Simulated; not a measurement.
# BS+ (triplet): the correlation ladder, cc-pVTZ, part 2 of 2

Gaussian basis; cc-pVTZ, core rule «outside noble gas», up to 6 orbitals frozen. Earlier steps stand in the parts before.

## Step 8: CCSDT(Q) on UHF

Contents of in.yaml:

```yaml
crystal:
  periodic: [false, false, false]
  atoms:
    - {symbol: B, position_ang: [0.000000, 0.000000, 0.000000]}
    - {symbol: S, position_ang: [0.000000, 0.000000, 1.607700]}
basis:
  gaussian: {orbitals: cc-pVTZ}
total_charge: 1
magnetization: {spin_polarized: true, initial_magnetization: 2}
correlation: {method: ccsdt_q, electrons: outside_noble_gas}
```

Started as:

```console
$ dft run in.yaml --threads 1 --pin off --events-out ev --progress --plain --max-ram 2393MiB
```

What it wrote, cut to the lines that bear on the results:

```text
Functional definition: HF
  name "HF"
  cite "Fock, Z. Phys. 61, 126 (1930) doi:10.1007/BF01340294"
  parent pbe
[...]
722 factors; integrals over basis functions are off by at most 2.3e-7 eV
[...]
mean field -11478.41903478 eV, -421.8241191763 hartree, gradient 2.7e-6 eV, S^2 2.019950; 3 other end points of the search recorded, 0 dependent functions left out
determinant -11478.41903478 eV, -421.8241191763 hartree, with singles and doubles -11483.96395743 eV, -422.0278913251 hartree
determinant -11475.08672877 eV, -421.7016591893 hartree, with singles and doubles -11480.96436596 eV, -421.9176583718 hartree
6 core orbitals not correlated: weight in the atoms' cores, before any rotation towards them, 1.000 or more for the frozen orbitals, at most 0.000 for the correlated occupied ones
reference -11478.41903478 eV, -421.8241191763 hartree; 5, 3 occupied and 53, 55 virtual orbitals, 722 factors
second order -4.80405470 eV of doubles, -0.00000000 eV of singles
cycle   1  -5.27071800 eV  change   -4.7e-1 eV  update   8.0e-2
[...]
cycle  19  -5.85225749 eV  change   -4.3e-7 eV  update   6.9e-7
perturbative correction -0.01638821 eV, -0.0006022555 hartree
Total energy: -11484.28768047 eV, -422.0397879277 hartree
```

It took 48 s on 1 thread of Arm Neoverse V2, shared host; peak memory 0.56 GiB.

From the report: ⟨S²⟩ of the determinant 2.020 (pure triplet: 2.00); correlation -5.8686 eV; T1 0.025; largest double amplitude 0.09.

## Step 9: CASSCF and MRCISD+Q, 8 electrons in 8 orbitals

Contents of in.yaml:

```yaml
crystal:
  periodic: [false, false, false]
  atoms:
    - {symbol: B, position_ang: [0.000000, 0.000000, 0.000000]}
    - {symbol: S, position_ang: [0.000000, 0.000000, 1.607700]}
basis:
  gaussian: {orbitals: cc-pVTZ}
total_charge: 1
magnetization: {spin_polarized: false, initial_magnetization: 2}
correlation: {method: fic_mrcisd_q, electrons: outside_noble_gas, active_space: {window: {electrons: 8, orbitals: 8}, shells: [{species: B, l: s, shell: 2}, {species: B, l: p, shell: 2}, {species: S, l: s, shell: 3}, {species: S, l: p, shell: 3}]}}
```

Launched as before.

What it wrote, cut to the lines that bear on the results:

```text
Functional definition: HF
  name "HF"
  cite "Fock, Z. Phys. 61, 126 (1930) doi:10.1007/BF01340294"
  parent pbe
[...]
722 factors; integrals over basis functions are off by at most 2.3e-7 eV
[...]
mean field -11478.28507200 eV, -421.8191961348 hartree, gradient 3.4e-6 eV, S^2 2.000000; 2 other end points of the search recorded, 0 dependent functions left out
reference -11478.28507200 eV, -421.8191961348 hartree; 11, 9 occupied and 53, 55 virtual orbitals, 722 factors
state -11480.12867243 eV, -421.8869472010 hartree
contracted CI cycle   1: correlation 0.00000000 eV, 0.0000000000 hartree, residual 1.72e1 eV
contracted CI cycle   2: correlation -3.72938726 eV, -0.1370524540 hartree, residual 3.26e0 eV
contracted CI cycle   3: correlation -3.86653198 eV, -0.1420924295 hartree, residual 7.24e-1 eV
contracted CI cycle   4: correlation -3.87361130 eV, -0.1423525896 hartree, residual 1.78e-1 eV
contracted CI cycle   5: correlation -3.87402520 eV, -0.1423678002 hartree, residual 4.46e-2 eV
contracted CI cycle   6: correlation -3.87405015 eV, -0.1423687172 hartree, residual 1.13e-2 eV
contracted CI cycle   7: correlation -3.87405169 eV, -0.1423687737 hartree, residual 3.01e-3 eV
contracted CI cycle   8: correlation -3.87405180 eV, -0.1423687778 hartree, residual 8.49e-4 eV
state -11480.12867243 eV, -421.8869472010 hartree; corrected -11484.25055701 eV, -422.0384236656 hartree
Total energy: -11484.25055701 eV, -422.0384236656 hartree
Checks for a lower state left out: starts, orbital_swaps
```

It took 4.1 s on 1 thread of Arm Neoverse V2, shared host; peak memory 0.25 GiB.

From the report: 1,216 determinants; active occupations 1.99, 1.96, 1.96, 1.00, 0.99, 0.05, 0.03, 0.02.

## Step 10: CASSCF and MRCISD+Q(relaxed), 8 electrons in 8 orbitals

Contents of in.yaml:

```yaml
crystal:
  periodic: [false, false, false]
  atoms:
    - {symbol: B, position_ang: [0.000000, 0.000000, 0.000000]}
    - {symbol: S, position_ang: [0.000000, 0.000000, 1.607700]}
basis:
  gaussian: {orbitals: cc-pVTZ}
total_charge: 1
magnetization: {spin_polarized: false, initial_magnetization: 2}
correlation: {method: fic_mrcisd_q_relaxed, electrons: outside_noble_gas, active_space: {window: {electrons: 8, orbitals: 8}, shells: [{species: B, l: s, shell: 2}, {species: B, l: p, shell: 2}, {species: S, l: s, shell: 3}, {species: S, l: p, shell: 3}]}}
```

The command is unchanged.

What it wrote, cut to the lines that bear on the results:

```text
Functional definition: HF
  name "HF"
  cite "Fock, Z. Phys. 61, 126 (1930) doi:10.1007/BF01340294"
  parent pbe
[...]
722 factors; integrals over basis functions are off by at most 2.3e-7 eV
[...]
mean field -11478.28507200 eV, -421.8191961348 hartree, gradient 3.4e-6 eV, S^2 2.000000; 2 other end points of the search recorded, 0 dependent functions left out
reference -11478.28507200 eV, -421.8191961348 hartree; 11, 9 occupied and 53, 55 virtual orbitals, 722 factors
state -11480.12867243 eV, -421.8869472010 hartree
contracted CI cycle   1: correlation 0.00000000 eV, 0.0000000000 hartree, residual 1.72e1 eV
contracted CI cycle   2: correlation -3.72938726 eV, -0.1370524540 hartree, residual 3.36e0 eV
contracted CI cycle   3: correlation -3.88018269 eV, -0.1425940837 hartree, residual 9.53e-1 eV
contracted CI cycle   4: correlation -3.89342319 eV, -0.1430806632 hartree, residual 3.73e-1 eV
contracted CI cycle   5: correlation -3.89565781 eV, -0.1431627839 hartree, residual 1.84e-1 eV
contracted CI cycle   6: correlation -3.89619295 eV, -0.1431824499 hartree, residual 8.88e-2 eV
contracted CI cycle   7: correlation -3.89631552 eV, -0.1431869542 hartree, residual 3.62e-2 eV
contracted CI cycle   8: correlation -3.89633292 eV, -0.1431875936 hartree, residual 1.66e-2 eV
contracted CI cycle   9: correlation -3.89633675 eV, -0.1431877345 hartree, residual 6.22e-3 eV
contracted CI cycle  10: correlation -3.89633735 eV, -0.1431877567 hartree, residual 2.45e-3 eV
contracted CI cycle  11: correlation -3.89633745 eV, -0.1431877601 hartree, residual 1.11e-3 eV
state -11480.12867243 eV, -421.8869472010 hartree; corrected -11484.27936727 eV, -422.0394824230 hartree
Total energy: -11484.27936727 eV, -422.0394824230 hartree
Checks for a lower state left out: starts, orbital_swaps
```

Wall time 4.6 s (1 thread of Arm Neoverse V2, shared host); peak memory 0.25 GiB.

From the report: 1,216 determinants; active occupations 1.99, 1.96, 1.96, 1.00, 0.99, 0.05, 0.03, 0.02.

## Step 11: CASSCF and NEVPT2, 8 electrons in 8 orbitals

Contents of in.yaml:

```yaml
crystal:
  periodic: [false, false, false]
  atoms:
    - {symbol: B, position_ang: [0.000000, 0.000000, 0.000000]}
    - {symbol: S, position_ang: [0.000000, 0.000000, 1.607700]}
basis:
  gaussian: {orbitals: cc-pVTZ}
total_charge: 1
magnetization: {spin_polarized: false, initial_magnetization: 2}
correlation: {method: sc_nevpt2, electrons: outside_noble_gas, active_space: {window: {electrons: 8, orbitals: 8}, shells: [{species: B, l: s, shell: 2}, {species: B, l: p, shell: 2}, {species: S, l: s, shell: 3}, {species: S, l: p, shell: 3}]}}
```

Launched as before.

What it wrote:

```text
Functional definition: HF
  name "HF"
  cite "Fock, Z. Phys. 61, 126 (1930) doi:10.1007/BF01340294"
  parent pbe
  exchange = exact_x
  correlation = 0
722 factors; integrals over basis functions are off by at most 2.3e-7 eV
mean field evaluation 1: about -11477.0369 eV, gradient 1.3e1 eV
mean field evaluation 2: about -11477.0454 eV, gradient 1.3e1 eV
mean field evaluation 4: about -11478.2311 eV, gradient 2.2e0 eV
mean field evaluation 8: about -11478.2849 eV, gradient 1.6e-1 eV
mean field evaluation 16: about -11478.2851 eV, gradient 1.1e-4 eV
mean field -11478.28507200 eV, -421.8191961348 hartree, gradient 3.4e-6 eV, S^2 2.000000; 2 other end points of the search recorded, 0 dependent functions left out
reference -11478.28507200 eV, -421.8191961348 hartree; 11, 9 occupied and 53, 55 virtual orbitals, 722 factors
state -11480.12867243 eV, -421.8869472010 hartree
state -11480.12867243 eV, -421.8869472010 hartree; corrected -11483.38389653 eV, -422.0065744802 hartree
Total energy: -11483.38389653 eV, -422.0065744802 hartree
Checks for a lower state left out: starts, orbital_swaps
```

It took 2.8 s on 1 thread of Arm Neoverse V2, shared host.

From the report: 1,216 determinants; active occupations 1.99, 1.96, 1.96, 1.00, 0.99, 0.05, 0.03, 0.02.

## Step 12: How many determinants matter

Natural occupations of the CASSCF valence state about the gap (report; correlated orbitals 1 to 8): 1.990, 1.958, 1.958, 1.000, 0.994, 0.048, 0.027, 0.025. The count of effectively unpaired electrons, Σ n²(2 − n)², is 2.03; a single determinant of this spin has 2.

## Step 13: Misses and costs

The yardstick is UCCSDT(Q), where the cluster series has nearly closed. Rows without a time come out of other runs: HF, MP2 and CCSD of CCSD(T), CCSDT of CCSDT(Q), CASSCF and MRCISD of the multireference runs.

Differences are taken before rounding.

| method | energy from the lowest RHF (meV) | from UCCSDT(Q) (meV) | time |
| --- | --- | --- | --- |
| RHF | 0.0 | +6002.6 |  |
| UHF | -134.0 | +5868.7 |  |
| RMP2 | -4966.8 | +1035.8 |  |
| UMP2 | -4938.0 | +1064.6 |  |
| CISD | -5373.5 | +629.1 | 2.4 s |
| RCCSD | -5656.7 | +345.9 |  |
| UCCSD | -5660.5 | +342.1 |  |
| RCCSD(T) | -5946.8 | +55.8 | 1.8 s |
| UCCSD(T) | -5946.0 | +56.6 | 1.9 s |
| BCCD(T) | -5945.7 | +57.0 | 2.2 s |
| RCCSDT | -5985.2 | +17.4 |  |
| UCCSDT | -5986.2 | +16.4 |  |
| RCCSDT(Q) | -6000.0 | +2.6 | 52 s |
| UCCSDT(Q) | -6002.6 | 0 | 48 s |
| CASSCF valence | -1843.6 | +4159.0 |  |
| NEVPT2 valence | -5098.8 | +903.8 | 2.8 s |
| MRCISD valence | -5717.7 | +285.0 |  |
| MRCISD+Q valence | -5965.5 | +37.1 | 4.1 s |
| MRCISD+Q(relaxed) valence | -5994.3 | +8.3 | 4.6 s |

Among the levels timed on like hardware and quicker than the yardstick, those that no quicker one beats, quickest first: RCCSD(T) (1.8 s, +55.8 meV); MRCISD+Q valence (4.1 s, +37.1 meV); MRCISD+Q(relaxed) valence (4.6 s, +8.3 meV).

## Step 14: Outcome

What follows sums up all 2 parts.

| quantity | value |
| --- | --- |
| UCCSDT(Q) below the RHF energy | -6.0026 eV |
| RMP2 from UCCSDT(Q) | +1035.8 meV |
| UMP2 from UCCSDT(Q) | +1064.6 meV |
| RCCSD from UCCSDT(Q) | +345.9 meV |
| RCCSD(T) from UCCSDT(Q) | +55.8 meV |
| UCCSD(T) from UCCSDT(Q) | +56.6 meV |
| RCCSDT(Q) from UCCSDT(Q) | +2.6 meV |
| NEVPT2 valence from UCCSDT(Q) | +903.8 meV |
| MRCISD+Q valence from UCCSDT(Q) | +37.1 meV |
| MRCISD+Q(relaxed) valence from UCCSDT(Q) | +8.3 meV |
| levels within 1 kcal/mol (43 meV) | RCCSDT, UCCSDT, RCCSDT(Q), MRCISD+Q valence, MRCISD+Q(relaxed) valence |
| T1 diagnostic | 0.025 |
| effectively unpaired electrons | 2.03 |

**Reading.** RCCSD(T) lands +55.8 meV from the yardstick (0.9 % of the correlation energy). One determinant dominates. Of the multireference levels listed MRCISD+Q(relaxed) valence comes nearest in total energy (+8.3 meV), which doesn't show that its space is the better one. These misses are within one basis, not against nature; the frozen cores of restricted and unrestricted runs differ, which can shift their rows.

For cost: MRCISD+Q(relaxed) valence gets within 8.3 meV in 4.6 s, where UCCSDT(Q) took 48 s; the quickest level in the cost chart, RCCSD(T), takes 1.8 s and misses by 55.8 meV.
